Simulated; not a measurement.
# AlNaH (doublet): r2SCAN0, wB97X-V, wB97M-V over a scan of the angle Na2–Al1–H3, cc-pVDZ

How well do these functionals follow the top wave-function level for AlNaH (doublet) over a scan of the angle Na2–Al1–H3?

Method: cc-pVDZ, all electrons in the functionals; program: unnamed code, Gaussian basis.

To be run: r2SCAN0, wB97X-V, wB97M-V, at 67.7°; 91.1°; 106.3°; 122.5°; 123.3°; 136.7°; 157.8°; 180.0°.

28 further runs of the same task are left out: 16 for a known fault of the program, 7 that didn't finish, 5 set aside as unsound or not needed. Runs told in other sessions of the task aren't counted.

## 1. The geometry

The geometry derives from a PBE0/def2-TZVP stationary point (not a proven minimum). One angle is set to the value named; bond lengths are kept.

3 atoms, charge 0, spin multiplicity 2.

Atoms are counted from 1 here; the program's logs count them from 0.

Bond lengths: Al1–H3 1.640 Å.

No dispersion term is added; wB97X-V, wB97M-V hold VV10 nonlocal correlation.

The geometry shown and the zero of energy belong to the point 123.3°. The yardstick, FCI, and other wave-function levels (R restricted, U unrestricted, valence and pair active spaces) come from earlier runs.

## 2. r2SCAN0, 67.7°

Contents of in.yaml:

```yaml
crystal:
  periodic: [false, false, false]
  atoms:
    - {symbol: Al, position_ang: [0.000000, -0.719968, 1.147409]}
    - {symbol: Na, position_ang: [0.000000, 0.805421, -1.407620]}
    - {symbol: H, position_ang: [0.000000, 0.902234, 1.390943]}
basis:
  gaussian: {orbitals: cc-pVDZ}
magnetization: {spin_polarized: true, initial_magnetization: 1}
hamiltonian: {xc: {name: r2SCAN0}}
```

Launch:

```console
dft run in.yaml --threads 1 --pin off --events-out ev --progress --plain --max-ram 2393MiB
```

What it wrote:

```text
Functional definition: r2SCAN0
  name "r2SCAN0"
  cite "Bursch, Neugebauer, Ehlert & Grimme, J. Chem. Phys. 156, 134105 (2022) doi:10.1063/5.0086040"
  cite "Furness, Kaplan, Ning, Perdew & Sun, J. Phys. Chem. Lett. 11, 8208 (2020) doi:10.1021/acs.jpclett.0c02405"
  cite "Furness, Kaplan, Ning, Perdew & Sun, J. Phys. Chem. Lett. 11, 9248 (2020) doi:10.1021/acs.jpclett.0c03077"
  parent r2scan
  parameter a = 0.25
  parameter k0 = 0.174
  parameter k1 = 0.065
  parameter a1 = 4.9479
  exchange = (1 - a)*r2scan_x(k0 = k0, k1 = k1, a1 = a1) + a*exact_x
  correlation = r2scan_c
391 factors; integrals over basis functions are off by at most 9.6e-4 eV
mean field evaluation 1: about -11025.0915 eV, gradient 6.8e0 eV
mean field evaluation 2: about -11025.6001 eV, gradient 3.5e0 eV
mean field evaluation 4: about -11025.7589 eV, gradient 4.3e-1 eV
mean field evaluation 8: about -11025.7819 eV, gradient 7.8e-2 eV
mean field evaluation 16: about -11025.7823 eV, gradient 4.4e-4 eV
mean field evaluation 32: about -11025.1056 eV, gradient 3.1e0 eV
mean field -11025.78234421 eV, -405.1900276060 hartree, gradient 8.7e-6 eV, S^2 0.768902; 4 other end points of the search recorded, 0 dependent functions left out
reference -11025.78236834 eV, -405.1900284927 hartree; 13, 12 occupied and 28, 29 virtual orbitals, 391 factors
Total energy: -11025.78236834 eV, -405.1900284927 hartree
```

Wall time 8.5 s (1 thread of Arm Neoverse V1, shared host).

From the report: ⟨S²⟩ of the determinant 0.769 (pure doublet: 0.75).

## 3. r2SCAN0, 91.1°

Contents of in.yaml:

```yaml
crystal:
  periodic: [false, false, false]
  atoms:
    - {symbol: Al, position_ang: [0.000000, -0.470376, 1.256561]}
    - {symbol: Na, position_ang: [0.000000, 0.505192, -1.554711]}
    - {symbol: H, position_ang: [0.000000, 1.068735, 1.823997]}
basis:
  gaussian: {orbitals: cc-pVDZ}
magnetization: {spin_polarized: true, initial_magnetization: 1}
hamiltonian: {xc: {name: r2SCAN0}}
```

The command is unchanged.

What it wrote, cut to the lines that bear on the results:

```text
Functional definition: r2SCAN0
  name "r2SCAN0"
  cite "Bursch, Neugebauer, Ehlert & Grimme, J. Chem. Phys. 156, 134105 (2022) doi:10.1063/5.0086040"
  cite "Furness, Kaplan, Ning, Perdew & Sun, J. Phys. Chem. Lett. 11, 8208 (2020) doi:10.1021/acs.jpclett.0c02405"
  cite "Furness, Kaplan, Ning, Perdew & Sun, J. Phys. Chem. Lett. 11, 9248 (2020) doi:10.1021/acs.jpclett.0c03077"
  parent r2scan
[...]
391 factors; integrals over basis functions are off by at most 9.8e-4 eV
[...]
mean field -11025.82708793 eV, -405.1916719075 hartree, gradient 2.2e-5 eV, S^2 0.777837; 2 other end points of the search recorded, 0 dependent functions left out
reference -11025.82711163 eV, -405.1916727783 hartree; 13, 12 occupied and 28, 29 virtual orbitals, 391 factors
Total energy: -11025.82711163 eV, -405.1916727783 hartree
```

Run time: 7.5 s. Hardware: 1 thread of Arm Neoverse V1, shared host.

From the report: ⟨S²⟩ of the determinant 0.778 (pure doublet: 0.75).

## 4. r2SCAN0, 106.3°

Contents of in.yaml:

```yaml
crystal:
  periodic: [false, false, false]
  atoms:
    - {symbol: Al, position_ang: [0.000000, -0.297088, 1.299684]}
    - {symbol: Na, position_ang: [0.000000, 0.298101, -1.615918]}
    - {symbol: H, position_ang: [0.000000, 1.153456, 2.065693]}
basis:
  gaussian: {orbitals: cc-pVDZ}
magnetization: {spin_polarized: true, initial_magnetization: 1}
hamiltonian: {xc: {name: r2SCAN0}}
```

Launched as before.

What it wrote, cut to the lines that bear on the results:

```text
Functional definition: r2SCAN0
  name "r2SCAN0"
  cite "Bursch, Neugebauer, Ehlert & Grimme, J. Chem. Phys. 156, 134105 (2022) doi:10.1063/5.0086040"
  cite "Furness, Kaplan, Ning, Perdew & Sun, J. Phys. Chem. Lett. 11, 8208 (2020) doi:10.1021/acs.jpclett.0c02405"
  cite "Furness, Kaplan, Ning, Perdew & Sun, J. Phys. Chem. Lett. 11, 9248 (2020) doi:10.1021/acs.jpclett.0c03077"
  parent r2scan
[...]
391 factors; integrals over basis functions are off by at most 1.1e-3 eV
[...]
mean field -11025.88370574 eV, -405.1937525735 hartree, gradient 3.8e-5 eV, S^2 0.776648; 2 other end points of the search recorded, 0 dependent functions left out
reference -11025.88372976 eV, -405.1937534562 hartree; 13, 12 occupied and 28, 29 virtual orbitals, 391 factors
Total energy: -11025.88372976 eV, -405.1937534562 hartree
```

Wall time 6.5 s (1 thread of Arm Neoverse V1, shared host).

From the report: ⟨S²⟩ of the determinant 0.777 (pure doublet: 0.75).

## 5. r2SCAN0, 122.5°

Contents of in.yaml:

```yaml
crystal:
  periodic: [false, false, false]
  atoms:
    - {symbol: Al, position_ang: [0.000000, -0.106729, 1.320496]}
    - {symbol: Na, position_ang: [0.000000, 0.071710, -1.649881]}
    - {symbol: H, position_ang: [0.000000, 1.221412, 2.283246]}
basis:
  gaussian: {orbitals: cc-pVDZ}
magnetization: {spin_polarized: true, initial_magnetization: 1}
hamiltonian: {xc: {name: r2SCAN0}}
```

Launched as before.

What it wrote, cut to the lines that bear on the results:

```text
Functional definition: r2SCAN0
  name "r2SCAN0"
  cite "Bursch, Neugebauer, Ehlert & Grimme, J. Chem. Phys. 156, 134105 (2022) doi:10.1063/5.0086040"
  cite "Furness, Kaplan, Ning, Perdew & Sun, J. Phys. Chem. Lett. 11, 8208 (2020) doi:10.1021/acs.jpclett.0c02405"
  cite "Furness, Kaplan, Ning, Perdew & Sun, J. Phys. Chem. Lett. 11, 9248 (2020) doi:10.1021/acs.jpclett.0c03077"
  parent r2scan
[...]
391 factors; integrals over basis functions are off by at most 1.1e-3 eV
[...]
mean field -11025.91178915 eV, -405.1947846197 hartree, gradient 1.0e-5 eV, S^2 0.773233; 2 other end points of the search recorded, 0 dependent functions left out
reference -11025.91181411 eV, -405.1947855370 hartree; 13, 12 occupied and 28, 29 virtual orbitals, 391 factors
Total energy: -11025.91181411 eV, -405.1947855370 hartree
```

Run time: 7.5 s. Hardware: 1 thread of Arm Neoverse V1, shared host.

From the report: ⟨S²⟩ of the determinant 0.773 (pure doublet: 0.75).

## 6. r2SCAN0, 123.3°

Contents of in.yaml:

```yaml
crystal:
  periodic: [false, false, false]
  atoms:
    - {symbol: Al, position_ang: [0.000000, -0.097406, 1.320837]}
    - {symbol: Na, position_ang: [0.000000, 0.060650, -1.650695]}
    - {symbol: H, position_ang: [0.000000, 1.224099, 2.292676]}
basis:
  gaussian: {orbitals: cc-pVDZ}
magnetization: {spin_polarized: true, initial_magnetization: 1}
hamiltonian: {xc: {name: r2SCAN0}}
```

Same command.

What it wrote, cut to the lines that bear on the results:

```text
Functional definition: r2SCAN0
  name "r2SCAN0"
  cite "Bursch, Neugebauer, Ehlert & Grimme, J. Chem. Phys. 156, 134105 (2022) doi:10.1063/5.0086040"
  cite "Furness, Kaplan, Ning, Perdew & Sun, J. Phys. Chem. Lett. 11, 8208 (2020) doi:10.1021/acs.jpclett.0c02405"
  cite "Furness, Kaplan, Ning, Perdew & Sun, J. Phys. Chem. Lett. 11, 9248 (2020) doi:10.1021/acs.jpclett.0c03077"
  parent r2scan
[...]
391 factors; integrals over basis functions are off by at most 1.1e-3 eV
[...]
mean field -11025.91186987 eV, -405.1947875864 hartree, gradient 1.1e-5 eV, S^2 0.773054; 2 other end points of the search recorded, 0 dependent functions left out
reference -11025.91189488 eV, -405.1947885055 hartree; 13, 12 occupied and 28, 29 virtual orbitals, 391 factors
Total energy: -11025.91189488 eV, -405.1947885055 hartree
```

It took 8 s on 1 thread of Arm Neoverse V1, shared host.

From the report: ⟨S²⟩ of the determinant 0.773 (pure doublet: 0.75).

## 7. r2SCAN0, 136.7°

Contents of in.yaml:

```yaml
crystal:
  periodic: [false, false, false]
  atoms:
    - {symbol: Al, position_ang: [0.000000, -0.336296, 0.616709]}
    - {symbol: Na, position_ang: [0.000000, -0.526368, -2.352947]}
    - {symbol: H, position_ang: [0.000000, 0.862664, 1.736237]}
basis:
  gaussian: {orbitals: cc-pVDZ}
magnetization: {spin_polarized: true, initial_magnetization: 1}
hamiltonian: {xc: {name: r2SCAN0}}
```

The command is unchanged.

What it wrote, cut to the lines that bear on the results:

```text
Functional definition: r2SCAN0
  name "r2SCAN0"
  cite "Bursch, Neugebauer, Ehlert & Grimme, J. Chem. Phys. 156, 134105 (2022) doi:10.1063/5.0086040"
  cite "Furness, Kaplan, Ning, Perdew & Sun, J. Phys. Chem. Lett. 11, 8208 (2020) doi:10.1021/acs.jpclett.0c02405"
  cite "Furness, Kaplan, Ning, Perdew & Sun, J. Phys. Chem. Lett. 11, 9248 (2020) doi:10.1021/acs.jpclett.0c03077"
  parent r2scan
[...]
391 factors; integrals over basis functions are off by at most 1.2e-3 eV
[...]
mean field -11025.89262381 eV, -405.1940803067 hartree, gradient 2.5e-5 eV, S^2 0.769954; 4 other end points of the search recorded, 0 dependent functions left out
reference -11025.89264953 eV, -405.1940812517 hartree; 13, 12 occupied and 28, 29 virtual orbitals, 391 factors
Total energy: -11025.89264953 eV, -405.1940812517 hartree
```

It took 8.5 s on 1 thread of Arm Neoverse V1, shared host.

From the report: ⟨S²⟩ of the determinant 0.770 (pure doublet: 0.75).

From 123.3°: +1.9 kJ/mol.

## 8. r2SCAN0, 157.8°

Contents of in.yaml:

```yaml
crystal:
  periodic: [false, false, false]
  atoms:
    - {symbol: Al, position_ang: [0.000000, -0.081043, 0.521510]}
    - {symbol: Na, position_ang: [0.000000, -0.811627, -2.363145]}
    - {symbol: H, position_ang: [0.000000, 0.892670, 1.841634]}
basis:
  gaussian: {orbitals: cc-pVDZ}
magnetization: {spin_polarized: true, initial_magnetization: 1}
hamiltonian: {xc: {name: r2SCAN0}}
```

The command is unchanged.

What it wrote, cut to the lines that bear on the results:

```text
Functional definition: r2SCAN0
  name "r2SCAN0"
  cite "Bursch, Neugebauer, Ehlert & Grimme, J. Chem. Phys. 156, 134105 (2022) doi:10.1063/5.0086040"
  cite "Furness, Kaplan, Ning, Perdew & Sun, J. Phys. Chem. Lett. 11, 8208 (2020) doi:10.1021/acs.jpclett.0c02405"
  cite "Furness, Kaplan, Ning, Perdew & Sun, J. Phys. Chem. Lett. 11, 9248 (2020) doi:10.1021/acs.jpclett.0c03077"
  parent r2scan
[...]
391 factors; integrals over basis functions are off by at most 1.1e-3 eV
[...]
mean field -11025.78747063 eV, -405.1902159983 hartree, gradient 3.2e-6 eV, S^2 0.764613; 5 other end points of the search recorded, 0 dependent functions left out
reference -11025.78749787 eV, -405.1902169997 hartree; 13, 12 occupied and 28, 29 virtual orbitals, 391 factors
Total energy: -11025.78749787 eV, -405.1902169997 hartree
```

It took 15 s on 1 thread of Arm Neoverse V1, shared host.

From the report: ⟨S²⟩ of the determinant 0.765 (pure doublet: 0.75).

From 123.3°: +12.0 kJ/mol.

## 9. r2SCAN0, 180.0°

Contents of in.yaml:

```yaml
crystal:
  periodic: [false, false, false]
  atoms:
    - {symbol: Al, position_ang: [0.000000, 0.000000, -0.445118]}
    - {symbol: Na, position_ang: [0.000000, 0.000000, 2.530615]}
    - {symbol: H, position_ang: [0.000000, 0.000000, -2.085498]}
basis:
  gaussian: {orbitals: cc-pVDZ}
magnetization: {spin_polarized: true, initial_magnetization: 1}
hamiltonian: {xc: {name: r2SCAN0}}
```

The command is unchanged.

What it wrote, cut to the lines that bear on the results:

```text
Functional definition: r2SCAN0
  name "r2SCAN0"
  cite "Bursch, Neugebauer, Ehlert & Grimme, J. Chem. Phys. 156, 134105 (2022) doi:10.1063/5.0086040"
  cite "Furness, Kaplan, Ning, Perdew & Sun, J. Phys. Chem. Lett. 11, 8208 (2020) doi:10.1021/acs.jpclett.0c02405"
  cite "Furness, Kaplan, Ning, Perdew & Sun, J. Phys. Chem. Lett. 11, 9248 (2020) doi:10.1021/acs.jpclett.0c03077"
  parent r2scan
[...]
391 factors; integrals over basis functions are off by at most 9.8e-4 eV
[...]
mean field -11025.65434438 eV, -405.1853236992 hartree, gradient 1.2e-5 eV, S^2 0.761260; 10 other end points of the search recorded, 0 dependent functions left out
reference -11025.65437688 eV, -405.1853248933 hartree; 13, 12 occupied and 28, 29 virtual orbitals, 391 factors
Total energy: -11025.65437688 eV, -405.1853248933 hartree
```

Wall time 19 s (1 thread of Arm Neoverse V1, shared host).

From the report: ⟨S²⟩ of the determinant 0.761 (pure doublet: 0.75).

From 123.3°: +24.8 kJ/mol.

## 10. wB97X-V, 67.7°

Contents of in.yaml:

```yaml
crystal:
  periodic: [false, false, false]
  atoms:
    - {symbol: Al, position_ang: [0.000000, -0.719968, 1.147409]}
    - {symbol: Na, position_ang: [0.000000, 0.805421, -1.407620]}
    - {symbol: H, position_ang: [0.000000, 0.902234, 1.390943]}
basis:
  gaussian: {orbitals: cc-pVDZ}
magnetization: {spin_polarized: true, initial_magnetization: 1}
hamiltonian: {xc: {name: wB97X-V}}
```

The command is unchanged.

What it wrote, cut to the lines that bear on the results:

```text
Functional definition: wB97X-V
  name "wB97X-V"
  cite "Mardirossian & Head-Gordon, Phys. Chem. Chem. Phys. 16, 9904 (2014) doi:10.1039/C3CP54374A"
  cite "Becke, J. Chem. Phys. 107, 8554 (1997) doi:10.1063/1.475007"
  cite "Vydrov & Van Voorhis, J. Chem. Phys. 133, 244103 (2010) doi:10.1063/1.3521275"
[...]
      + integral(e_c_pw_opposite_spin*poly(b97_u_opposite, cos0, cos1)) + vv10(b, c)
391 factors; integrals over basis functions are off by at most 9.6e-4 eV
177 factors; integrals over basis functions are off by at most 3.3e-5 eV
[...]
mean field -11025.41880780 eV, -405.1766678894 hartree, gradient 4.4e-5 eV, S^2 0.763475; 4 other end points of the search recorded, 0 dependent functions left out
reference -11025.41880842 eV, -405.1766679122 hartree; 13, 12 occupied and 28, 29 virtual orbitals, 391 factors
Total energy: -11025.41880842 eV, -405.1766679122 hartree
```

It took 16 s on 1 thread of Arm Neoverse V1, shared host.

From the report: ⟨S²⟩ of the determinant 0.763 (pure doublet: 0.75).

## 11. wB97X-V, 91.1°

Contents of in.yaml:

```yaml
crystal:
  periodic: [false, false, false]
  atoms:
    - {symbol: Al, position_ang: [0.000000, -0.470376, 1.256561]}
    - {symbol: Na, position_ang: [0.000000, 0.505192, -1.554711]}
    - {symbol: H, position_ang: [0.000000, 1.068735, 1.823997]}
basis:
  gaussian: {orbitals: cc-pVDZ}
magnetization: {spin_polarized: true, initial_magnetization: 1}
hamiltonian: {xc: {name: wB97X-V}}
```

Same command.

What it wrote, cut to the lines that bear on the results:

```text
Functional definition: wB97X-V
  name "wB97X-V"
  cite "Mardirossian & Head-Gordon, Phys. Chem. Chem. Phys. 16, 9904 (2014) doi:10.1039/C3CP54374A"
  cite "Becke, J. Chem. Phys. 107, 8554 (1997) doi:10.1063/1.475007"
  cite "Vydrov & Van Voorhis, J. Chem. Phys. 133, 244103 (2010) doi:10.1063/1.3521275"
[...]
      + integral(e_c_pw_opposite_spin*poly(b97_u_opposite, cos0, cos1)) + vv10(b, c)
391 factors; integrals over basis functions are off by at most 9.8e-4 eV
177 factors; integrals over basis functions are off by at most 3.4e-5 eV
[...]
mean field -11025.46982656 eV, -405.1785427943 hartree, gradient 4.2e-5 eV, S^2 0.771751; 4 other end points of the search recorded, 0 dependent functions left out
reference -11025.46982711 eV, -405.1785428145 hartree; 13, 12 occupied and 28, 29 virtual orbitals, 391 factors
Total energy: -11025.46982711 eV, -405.1785428145 hartree
```

Run time: 14 s. Hardware: 1 thread of Arm Neoverse V1, shared host.

From the report: ⟨S²⟩ of the determinant 0.772 (pure doublet: 0.75).

## 12. wB97X-V, 106.3°

Contents of in.yaml:

```yaml
crystal:
  periodic: [false, false, false]
  atoms:
    - {symbol: Al, position_ang: [0.000000, -0.297088, 1.299684]}
    - {symbol: Na, position_ang: [0.000000, 0.298101, -1.615918]}
    - {symbol: H, position_ang: [0.000000, 1.153456, 2.065693]}
basis:
  gaussian: {orbitals: cc-pVDZ}
magnetization: {spin_polarized: true, initial_magnetization: 1}
hamiltonian: {xc: {name: wB97X-V}}
```

Launched as before.

What it wrote, cut to the lines that bear on the results:

```text
Functional definition: wB97X-V
  name "wB97X-V"
  cite "Mardirossian & Head-Gordon, Phys. Chem. Chem. Phys. 16, 9904 (2014) doi:10.1039/C3CP54374A"
  cite "Becke, J. Chem. Phys. 107, 8554 (1997) doi:10.1063/1.475007"
  cite "Vydrov & Van Voorhis, J. Chem. Phys. 133, 244103 (2010) doi:10.1063/1.3521275"
[...]
      + integral(e_c_pw_opposite_spin*poly(b97_u_opposite, cos0, cos1)) + vv10(b, c)
391 factors; integrals over basis functions are off by at most 1.1e-3 eV
177 factors; integrals over basis functions are off by at most 3.4e-5 eV
[...]
mean field -11025.53397857 eV, -405.1809003370 hartree, gradient 4.2e-5 eV, S^2 0.771283; 4 other end points of the search recorded, 0 dependent functions left out
reference -11025.53397926 eV, -405.1809003625 hartree; 13, 12 occupied and 28, 29 virtual orbitals, 391 factors
Total energy: -11025.53397926 eV, -405.1809003625 hartree
```

Wall time 14 s (1 thread of Arm Neoverse V1, shared host).

From the report: ⟨S²⟩ of the determinant 0.771 (pure doublet: 0.75).

## 13. wB97X-V, 122.5°

Contents of in.yaml:

```yaml
crystal:
  periodic: [false, false, false]
  atoms:
    - {symbol: Al, position_ang: [0.000000, -0.106729, 1.320496]}
    - {symbol: Na, position_ang: [0.000000, 0.071710, -1.649881]}
    - {symbol: H, position_ang: [0.000000, 1.221412, 2.283246]}
basis:
  gaussian: {orbitals: cc-pVDZ}
magnetization: {spin_polarized: true, initial_magnetization: 1}
hamiltonian: {xc: {name: wB97X-V}}
```

Launched as before.

What it wrote, cut to the lines that bear on the results:

```text
Functional definition: wB97X-V
  name "wB97X-V"
  cite "Mardirossian & Head-Gordon, Phys. Chem. Chem. Phys. 16, 9904 (2014) doi:10.1039/C3CP54374A"
  cite "Becke, J. Chem. Phys. 107, 8554 (1997) doi:10.1063/1.475007"
  cite "Vydrov & Van Voorhis, J. Chem. Phys. 133, 244103 (2010) doi:10.1063/1.3521275"
[...]
      + integral(e_c_pw_opposite_spin*poly(b97_u_opposite, cos0, cos1)) + vv10(b, c)
391 factors; integrals over basis functions are off by at most 1.1e-3 eV
177 factors; integrals over basis functions are off by at most 3.3e-5 eV
[...]
mean field -11025.56399347 eV, -405.1820033643 hartree, gradient 1.7e-5 eV, S^2 0.768670; 3 other end points of the search recorded, 0 dependent functions left out
reference -11025.56399432 eV, -405.1820033956 hartree; 13, 12 occupied and 28, 29 virtual orbitals, 391 factors
Total energy: -11025.56399432 eV, -405.1820033956 hartree
```

It took 15 s on 1 thread of Arm Neoverse V1, shared host.

From the report: ⟨S²⟩ of the determinant 0.769 (pure doublet: 0.75).

## 14. wB97X-V, 123.3°

Contents of in.yaml:

```yaml
crystal:
  periodic: [false, false, false]
  atoms:
    - {symbol: Al, position_ang: [0.000000, -0.097406, 1.320837]}
    - {symbol: Na, position_ang: [0.000000, 0.060650, -1.650695]}
    - {symbol: H, position_ang: [0.000000, 1.224099, 2.292676]}
basis:
  gaussian: {orbitals: cc-pVDZ}
magnetization: {spin_polarized: true, initial_magnetization: 1}
hamiltonian: {xc: {name: wB97X-V}}
```

Launched as before.

What it wrote, cut to the lines that bear on the results:

```text
Functional definition: wB97X-V
  name "wB97X-V"
  cite "Mardirossian & Head-Gordon, Phys. Chem. Chem. Phys. 16, 9904 (2014) doi:10.1039/C3CP54374A"
  cite "Becke, J. Chem. Phys. 107, 8554 (1997) doi:10.1063/1.475007"
  cite "Vydrov & Van Voorhis, J. Chem. Phys. 133, 244103 (2010) doi:10.1063/1.3521275"
[...]
      + integral(e_c_pw_opposite_spin*poly(b97_u_opposite, cos0, cos1)) + vv10(b, c)
391 factors; integrals over basis functions are off by at most 1.1e-3 eV
177 factors; integrals over basis functions are off by at most 3.3e-5 eV
[...]
mean field -11025.56394343 eV, -405.1820015255 hartree, gradient 1.7e-5 eV, S^2 0.768526; 3 other end points of the search recorded, 0 dependent functions left out
reference -11025.56394429 eV, -405.1820015570 hartree; 13, 12 occupied and 28, 29 virtual orbitals, 391 factors
Total energy: -11025.56394429 eV, -405.1820015570 hartree
```

Run time: 15 s. Hardware: 1 thread of Arm Neoverse V1, shared host.

From the report: ⟨S²⟩ of the determinant 0.769 (pure doublet: 0.75).

## 15. wB97X-V, 136.7°

Contents of in.yaml:

```yaml
crystal:
  periodic: [false, false, false]
  atoms:
    - {symbol: Al, position_ang: [0.000000, -0.336296, 0.616709]}
    - {symbol: Na, position_ang: [0.000000, -0.526368, -2.352947]}
    - {symbol: H, position_ang: [0.000000, 0.862664, 1.736237]}
basis:
  gaussian: {orbitals: cc-pVDZ}
magnetization: {spin_polarized: true, initial_magnetization: 1}
hamiltonian: {xc: {name: wB97X-V}}
```

Launched as before.

What it wrote, cut to the lines that bear on the results:

```text
Functional definition: wB97X-V
  name "wB97X-V"
  cite "Mardirossian & Head-Gordon, Phys. Chem. Chem. Phys. 16, 9904 (2014) doi:10.1039/C3CP54374A"
  cite "Becke, J. Chem. Phys. 107, 8554 (1997) doi:10.1063/1.475007"
  cite "Vydrov & Van Voorhis, J. Chem. Phys. 133, 244103 (2010) doi:10.1063/1.3521275"
[...]
      + integral(e_c_pw_opposite_spin*poly(b97_u_opposite, cos0, cos1)) + vv10(b, c)
391 factors; integrals over basis functions are off by at most 1.2e-3 eV
177 factors; integrals over basis functions are off by at most 3.2e-5 eV
[...]
mean field -11025.53994827 eV, -405.1811197197 hartree, gradient 9.7e-6 eV, S^2 0.765868; 3 other end points of the search recorded, 0 dependent functions left out
reference -11025.53994922 eV, -405.1811197545 hartree; 13, 12 occupied and 28, 29 virtual orbitals, 391 factors
Total energy: -11025.53994922 eV, -405.1811197545 hartree
```

Wall time 16 s (1 thread of Arm Neoverse V1, shared host).

From the report: ⟨S²⟩ of the determinant 0.766 (pure doublet: 0.75).

From 123.3°: +2.3 kJ/mol.

(Part 1 of 2 ends here.)
